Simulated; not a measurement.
Property card for ZrSe2

ZrSe2:
```cif
data_Se2Zr
_chemical_formula_sum 'Zr1 Se2'
_space_group_name_H-M_alt 'P 1'
_space_group_IT_number 1
_cell_length_a 3.69371
_cell_length_b 3.69371
_cell_length_c 5.94742
_cell_angle_alpha 90.000
_cell_angle_beta 90.000
_cell_angle_gamma 120.000
loop_
_space_group_symop_operation_xyz
  'x, y, z'
loop_
_atom_site_label
_atom_site_type_symbol
_atom_site_fract_x
_atom_site_fract_y
_atom_site_fract_z
_atom_site_occupancy
Zr1 Zr 0.00000 0.00000 0.00000 1
Se1 Se 0.33333 0.66667 0.26627 1
Se2 Se 0.66667 0.33333 0.73373 1
```

Space group P-3m1 (No. 164), CdI2 type; conventional cell a = b = 3.6937 Å, c = 5.9474 Å, α = β = 90.00°, γ = 120.00°.

Method: DFT-LDA with PAW potentials. Structure relaxed to zero pressure with the same functional. Other levels are named where they apply.

### Cell and energy

* **Volume per atom**: 23.42 Å³
* **Density**: 5.89 g/cm³
* **Formation energy from the elements (no fitted shifts)**: -1.35 eV/atom

### Electronic structure

Electronic character: metallic (no gap)
Density of states at the Fermi level: 0.05 states/eV per atom (mean over ±0.08 eV)
Gap with spin–orbit coupling: none (metallic)

### Mechanics

* **Bulk modulus (Birch–Murnaghan fit)**: 32.6 GPa
* **Pressure derivative B′**: 10.6

### Charges

Bader charges: Zr +1.79, Se -0.89 e

Measured values beside these (the calculation is for a static lattice, so differences also hold thermal and zero-point effects unless the basis says static lattice):

```tsv
quantity	measured	LDA	basis and source
gap (eV)	1.18	0.00 (0.00 with spin–orbit coupling)	fundamental, indirect; temperature not stated; sources disagree; as given in Miłosz Rybak, Tomasz Woźniak, Magdalena Birowska et al., Nanomaterials (2022), arXiv:2210.12074
a (Å)	3.770	3.694	temperature not stated; as given in Torbjörn Björkman, The Journal of Chemical Physics (2014), arXiv:1406.2436
c (Å)	6.122	5.947	temperature not stated; as given in Torbjörn Björkman, The Journal of Chemical Physics (2014), arXiv:1406.2436
```

The LDA relaxation kept the symmetry of its start. The run is not spin-polarised. A crystal of weakly bound layers computed without a dispersion correction: the cell and the soft elastic constants depend strongly on that. The references are the lowest solids computed at this level, not always the standard phases. Scalar-relativistic: spin–orbit coupling is off unless named, which matters more the heavier the elements.

Potentials: the later of the program's two PAW sets.
